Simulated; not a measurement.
## CuI, first-principles data

CuI:
```
CuI
1.0
    0.00000     2.93058     2.93058
    2.93058     0.00000     2.93058
    2.93058     2.93058     0.00000
Cu I
1 1
Cartesian
  4.39587   4.39587   4.39587
  0.00000   0.00000   0.00000
```

Space group F-43m (No. 216), zinc blende; conventional cell a = b = c = 5.8612 Å, α = β = γ = 90.00°.

Method: the unnamed program at the LDA level (PAW). Structure relaxed to zero pressure with the same functional. Other levels are named where they apply.

Cell and energy:

- Volume per atom = 25.17 Å³
- Density = 6.28 g/cm³
- Formation energy from the elements (no fitted shifts) = -11 kJ/mol of atoms

Electronic structure:

- Band gap = 1.23 eV (direct)
- Valence-band maximum = at Γ
- Conduction-band minimum = at Γ
- Electron effective mass = 0.14 mₑ (isotropic)
- Hole effective mass, band 1 of 3 at the edge = 0.59 along [100], 2.8 along [110], 1.2 along [111] (mₑ)
- Hole effective mass, band 2 of 3 at the edge = 0.59 along [100], 0.59 along [110], 1.2 along [111] (mₑ)
- Hole effective mass, band 3 of 3 at the edge = 0.19 along [100], 0.15 along [110], 0.14 along [111] (mₑ)

Mechanics:

- Bulk modulus (Birch–Murnaghan fit) = 56.7 GPa
- Pressure derivative B′ = 5.1
- Elastic constants (relaxed ions, GPa) = C11 = 71.1, C12 = 49.5, C44 = 26.9
- Mechanical stability = stable (all eigenvalues of C positive)
- Hill bulk and shear moduli = 56.7 and 18.6 GPa
- Young's modulus = 50.4 GPa
- Poisson's ratio = 0.35
- Debye temperature from the elastic constants = 197 K
- Piezoelectric stress constants (proper, relaxed ions, C/m²) = e14 = e25 = e36 = 0.07

Dielectric response:

- Electronic dielectric constant ε∞ (DFPT) = 6.82
- Static dielectric constant ε0 (ions relaxed, cell fixed) = 7.70
- Born charges (a third of the trace) = Cu +0.96, I -0.96 e
- Largest static χ(2) component = 11 pm/V

Phonons:

Highest zone-centre frequency (without LO–TO term): 4.66 THz
Zone-centre stability: no imaginary mode at Γ
Dynamical stability on the path: stable (no imaginary branch)
Zero-point energy: 21.5 meV/atom
Vibrational entropy at 300 K: 43.2 J/(K·mol of atoms)

Measured values beside these (the calculation is for a static lattice, so differences also hold thermal and zero-point effects unless the basis says static lattice):

```tsv
quantity	measured	LDA	basis and source
gap (eV)	3.12	1.23 (no spin–orbit coupling)	temperature not stated; as given in arXiv:2211.14644
a (Å)	6.053	5.861	temperature not stated; as given in arXiv:2305.18931
B₀ (GPa)	36.6	56.7	temperature not stated; as given in Abhijith M. Gopakumar, M. K. Gupta, R. Mittal et al., Physical Chemistry Chemical Physics (2017), arXiv:1612.07068
ε∞	4.84	6.82	temperature not stated; square of the low-frequency refractive index; as given in Yuwei Li, Jifeng Sun, David J. Singh, Physical Review Materials (2018), arXiv:1803.04771
ΔH_f (eV/atom)	-0.35	-0.11	room temperature; 298 K; as given in Amanda Wang, Ryan Kingsbury, Matthew McDermott et al., Scientific Reports (2021), doi:10.1038/s41598-021-94550-5
```

Symmetry was held in the LDA relaxation. The run is not spin-polarised. Signs of piezoelectric constants follow the polarity of the cell as given. The references are the lowest solids computed at this level, not always the standard phases. Spin–orbit coupling is left out wherever it is not named.

Potentials: the earlier of the program's two PAW sets. The files were generated under PBE; for other functionals the program regenerates the frozen cores, and for LDA and PBEsol the local potential too.
